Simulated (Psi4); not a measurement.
# C2H3F (SMILES C=CF) at HSE06/def2-TZVP

What is the vertical ionisation energy of C2H3F at HSE06/def2-TZVP? 

The results are computed with Psi4 1.11.

2 further runs of the same task are left out: 2 set aside as unsound or not needed.

**The experiment to reproduce.**

From NIST CCCBDB, for the gas: dipole moment 1.43 D.

The results are compared with them further down.

## (1) The structure to begin with

C2H3F: 6 atoms, total charge 0, spin state singlet. As SMILES, `C=CF`. Geometry: relaxed at PBE0-D4/def2-TZVP.

Bond lengths: C1–C2 1.316 Å, C2–F3 1.336 Å, C1–H4 1.082 Å, C1–H5 1.081 Å, C2–H6 1.084 Å. Angles: C1–C2–F3 122.3°, C1–C2–H6 125.7°, F3–C2–H6 112.0°, C2–C1–H4 121.6°, C2–C1–H5 119.2°, H4–C1–H5 119.2°.

## (2) The energy at HSE06/def2-TZVP

Input file run.py:

```python
import psi4

psi4.set_memory(1600000000)
psi4.set_num_threads(1)
psi4.core.set_output_file('run.log', False)

geom = psi4.geometry("""
0 1
C     -0.536200     0.076400    -0.442800
C      0.490000    -0.016300     0.376600
F      0.966200    -1.192400     0.795500
H     -1.043900    -0.803300    -0.816600
H     -0.880200     1.054100    -0.749700
H      1.046100     0.817400     0.790700
symmetry c1
no_reorient
no_com
""")

psi4.set_options({
    'puream': True,
    'e_convergence': 1e-09,
    'd_convergence': 1e-08,
    'scf_type': 'pk',
    'dft_radial_points': 99,
    'dft_spherical_points': 590,
})

result = psi4.energy("hse06/def2-TZVP", molecule=geom)
print('E =', round(result, 9))
for k, v in sorted(psi4.core.scalar_variables().items()):
    print(f'{k:45s} {v:18.10f}')
```

Run with:

```
$ python run.py
```

run.log:

```text
=> Loading Basis Set <=

    Name: DEF2-TZVP
    Role: ORBITAL
    Keyword: BASIS

         ---------------------------------------------------------
                                   SCF
                              RKS Reference
                        1 Threads,   1525 MiB Core
         ---------------------------------------------------------

  ==> Geometry <==

    Molecular point group: c1
    Full point group: C1

    Geometry (in Angstrom), charge = 0, multiplicity = 1:

       Center              X                  Y                   Z               Mass
    ------------   -----------------  -----------------  -----------------  -----------------
         C           -0.536200000000     0.076400000000    -0.442800000000    12.000000000000
         C            0.490000000000    -0.016300000000     0.376600000000    12.000000000000
         F            0.966200000000    -1.192400000000     0.795500000000    18.998403162730
         H           -1.043900000000    -0.803300000000    -0.816600000000     1.007825032230
         H           -0.880200000000     1.054100000000    -0.749700000000     1.007825032230
         H            1.046100000000     0.817400000000     0.790700000000     1.007825032230

  Running in c1 symmetry.

  Rotational constants: A =      2.09679  B =      0.25354  C =      0.22621 [cm^-1]
  Rotational constants: A =  62860.24809  B =   7601.06252  C =   6781.74217 [MHz]
  Nuclear repulsion =   67.793297819280994

  Charge       = 0
  Multiplicity = 1
  Electrons    = 24
  Nalpha       = 12
  Nbeta        = 12

  ==> Algorithm <==

  SCF Algorithm Type is PK.
  DIIS enabled.
  MOM disabled.
  Fractional occupation disabled.
  Guess Type is SAD.
  Energy threshold   = 1.00e-09
  Density threshold  = 1.00e-08
  Integral threshold = 1.00e-12

  ==> Primary Basis <==

  Basis Set: DEF2-TZVP
    Blend: DEF2-TZVP
    Number of shells: 45
    Number of basis functions: 111
    Number of Cartesian functions: 126
    Spherical Harmonics?: true
    Max angular momentum: 3

  ==> DFT Potential <==

   => LibXC <=

    Version 7.1.2

   => Composite Functional: HSE06 <=

    HSE06 Hyb-GGA Exchange-Correlation Functional

    Deriv               =              1
    GGA                 =           TRUE
    Meta                =          FALSE

    Exchange Hybrid     =           TRUE
    MP2 Hybrid          =          FALSE

   => Exchange Functionals <=

    1.0000   short-range part of the PBE (default w=0 gives PBEh) [omega = 0.1100]
    -0.2500   short-range part of the PBE (default w=0 gives PBEh) [omega = 0.1100]

   => Exact (HF) Exchange <=

    -0.2500            HF,LR [omega = 0.1100]
    0.2500               HF

   => Correlation Functionals <=

    1.0000   Perdew, Burke & Ernzerhof

   => LibXC Density Thresholds  <==

    XC_HYB_GGA_XC_HSE06:  1.00E-15

   => Molecular Quadrature <=

    Radial Scheme          =       TREUTLER
    Pruning Scheme         =           NONE
    Nuclear Scheme         =       TREUTLER

    Blocking Scheme        =         OCTREE
    BS radius alpha        =              1
    Pruning alpha          =              1
    Radial Points          =             99
    Spherical Points       =            590
    Total Points           =         335940
    Total Blocks           =           2441
    Max Points             =            256
    Max Functions          =            110
    Weights Tolerance      =       1.00E-15

  ==> Integral Setup <==

  Using in-core PK algorithm.
   Calculation information:
      Number of atoms:                   6
      Number of AO shells:              45
      Number of primitives:             78
      Number of atomic orbitals:       126
      Number of basis functions:       111

      Integral cutoff                 1.00e-12
      Number of threads:                 1

  Performing in-core PK
  Using 57967308 doubles for integral storage.
  We computed 513026 shell quartets total.
  Whereas there are 536130 unique shell quartets.

  Computing range-separated integrals for PK
  We computed 513026 wK shell quartets total.
  Whereas there are 536130 wK unique shell quartets.

  ==> DiskJK: Disk-Based J/K Matrices <==

    J tasked:                  Yes
    K tasked:                  Yes
    wK tasked:                 Yes
    Omega:               1.100E-01
    Memory [MiB]:             1029
    Schwarz Cutoff:          1E-12

  Cached 11.1% of DFT collocation blocks in 0.099 [GiB].

  Minimum eigenvalue in the overlap matrix is 1.8363301983E-04.
  Reciprocal condition number of the overlap matrix is 2.6776870998E-05.
    Using symmetric orthogonalization.

  ==> Pre-Iterations <==

  SCF Guess: Superposition of Atomic Densities via on-the-fly atomic UHF (no occupation information).

   -------------------------
    Irrep   Nso     Nmo
   -------------------------
     A        111     111
   -------------------------
    Total     111     111
   -------------------------

  ==> Iterations <==

                        Total Energy        Delta E     RMS |[F,P]|

   @RKS iter SAD:  -177.21898978787172   -1.77219e+02   0.00000e+00
   @RKS iter   1:  -177.48959293024856   -2.70603e-01   6.20999e-03 ADIIS/DIIS
   @RKS iter   2:  -177.40154375311656    8.80492e-02   6.67200e-03 ADIIS/DIIS
   @RKS iter   3:  -177.71007206215864   -3.08528e-01   1.47385e-03 ADIIS/DIIS
   @RKS iter   4:  -177.72059272738693   -1.05207e-02   5.43118e-04 ADIIS/DIIS
   @RKS iter   5:  -177.72212237720808   -1.52965e-03   5.53215e-05 DIIS
   @RKS iter   6:  -177.72213438266331   -1.20055e-05   2.47670e-05 DIIS
   @RKS iter   7:  -177.72213711640069   -2.73374e-06   6.58184e-06 DIIS
   @RKS iter   8:  -177.72213731408686   -1.97686e-07   7.69890e-07 DIIS
   @RKS iter   9:  -177.72213731771816   -3.63130e-09   1.53298e-07 DIIS
   @RKS iter  10:  -177.72213731785553   -1.37362e-10   2.19996e-08 DIIS
   @RKS iter  11:  -177.72213731785897   -3.43903e-12   2.29959e-09 DIIS
  Energy and wave function converged.

  ==> Post-Iterations <==

   Electrons on quadrature grid:
      Ntotal   =   23.9999999924 ; deviation = -7.621e-09

    Orbital Energies [Eh]
    ---------------------

    Doubly Occupied:

       1A    -24.769090     2A    -10.294092     3A    -10.209356
       4A     -1.246293     5A     -0.783291     6A     -0.616615
       7A     -0.536608     8A     -0.489445     9A     -0.470228
      10A     -0.411770    11A     -0.377630    12A     -0.269933

    Virtual:

      13A     -0.004646    14A      0.062544    15A      0.077720
      16A      0.093990    17A      0.120444    18A      0.181284
      19A      0.200382    20A      0.205227    21A      0.278118
      22A      0.292644    23A      0.302069    24A      0.332720
      25A      0.392323    26A      0.420491    27A      0.450575
      28A      0.522383    29A      0.526486    30A      0.545430
      31A      0.638812    32A      0.652518    33A      0.697808
      34A      0.731131    35A      0.762371    36A      0.858373
      37A      0.873555    38A      0.955736    39A      0.974265
      40A      1.084806    41A      1.094650    42A      1.186645
      43A      1.229001    44A      1.352963    45A      1.393394
      46A      1.507712    47A      1.550199    48A      1.579669
      49A      1.658729    50A      1.694429    51A      1.743257
      52A      1.787569    53A      1.794369    54A      1.901776
      55A      1.944387    56A      2.054501    57A      2.154490
      58A      2.189238    59A      2.289244    60A      2.290191
      61A      2.342654    62A      2.406842    63A      2.467679
      64A      2.535183    65A      2.546697    66A      2.597322
      67A      2.705213    68A      2.750907    69A      2.770051
      70A      2.821474    71A      2.930682    72A      2.951654
      73A      3.023142    74A      3.046716    75A      3.057995
      76A      3.074843    77A      3.131304    78A      3.200547
      79A      3.264374    80A      3.317157    81A      3.350794
      82A      3.395956    83A      3.470466    84A      3.551440
      85A      3.627505    86A      3.798454    87A      3.886954
      88A      3.896953    89A      4.090425    90A      4.158499
      91A      4.328666    92A      4.355864    93A      4.536367
      94A      4.613744    95A      4.861257    96A      5.266953
      97A      6.868121    98A      6.872809    99A      6.973178
     100A      7.010083   101A      7.228847   102A      7.370094
     103A      7.441224   104A      8.328666   105A      8.397808
     106A      8.755421   107A      8.865773   108A      8.983660
     109A     22.065461   110A     22.765707   111A     57.156502

    Final Occupation by Irrep:
              A
    DOCC [    12 ]
    NA   [    12 ]
    NB   [    12 ]

  @RKS Final Energy:  -177.72213731785897

   => Energetics <=

    Nuclear Repulsion Energy =             67.7932978192809941
    One-Electron Energy =                -377.6674299331288012
    Two-Electron Energy =                 149.3896460799335557
    DFT Exchange-Correlation Energy =     -17.2376512839447216
    Empirical Dispersion Energy =           0.0000000000000000
    VV10 Nonlocal Energy =                  0.0000000000000000
    Total Energy =                       -177.7221373178589658

Computation Completed

Properties will be evaluated at   0.000000,   0.000000,   0.000000 [a0]

Properties computed using the SCF density matrix

 Multipole Moments:

 ------------------------------------------------------------------------------------
     Multipole            Electronic (a.u.)      Nuclear  (a.u.)        Total (a.u.)
 ------------------------------------------------------------------------------------

 L = 1.  Multiply by 2.5417464519 to convert [e a0] to [Debye]
 Dipole X            :        -14.4061330           14.2496688           -0.1564642
 Dipole Y            :         18.0636167          -17.5797442            0.4838725
 Dipole Z            :        -11.4540860           11.3132234           -0.1408626
 Magnitude           :                                                    0.5276892

 ------------------------------------------------------------------------------------

	total time  =         37 seconds =       0.62 minutes
```

The script printed:

```text
E = -177.722137318
CURRENT ENERGY                                   -177.7221373179
CURRENT REFERENCE ENERGY                         -177.7221373179
DD SOLVATION ENERGY                                 0.0000000000
DFT FUNCTIONAL TOTAL ENERGY                      -177.7221373179
DFT TOTAL ENERGY                                 -177.7221373179
DFT VV10 ENERGY                                     0.0000000000
DFT XC ENERGY                                     -17.2376512839
GRID ELECTRONS ALPHA                               11.9999999962
GRID ELECTRONS BETA                                11.9999999962
GRID ELECTRONS TOTAL                               23.9999999924
NUCLEAR REPULSION ENERGY                           67.7932978193
ONE-ELECTRON ENERGY                              -377.6674299331
PCM POLARIZATION ENERGY                             0.0000000000
PE ENERGY                                           0.0000000000
SCF ITERATION ENERGY                             -177.7221373179
SCF ITERATIONS                                     11.0000000000
SCF TOTAL ENERGY                                 -177.7221373179
TWO-ELECTRON ENERGY                               149.3896460799
XC GRID RADIAL POINTS                              99.0000000000
XC GRID SPHERICAL POINTS                          590.0000000000
XC GRID TOTAL POINTS                           335940.0000000000
```

Wall time 39 s (1 thread of Intel Xeon Platinum 8375C at 2.90GHz (Ice Lake), shared host); peak memory 0.77 GiB.

[end of part 1 of 2]
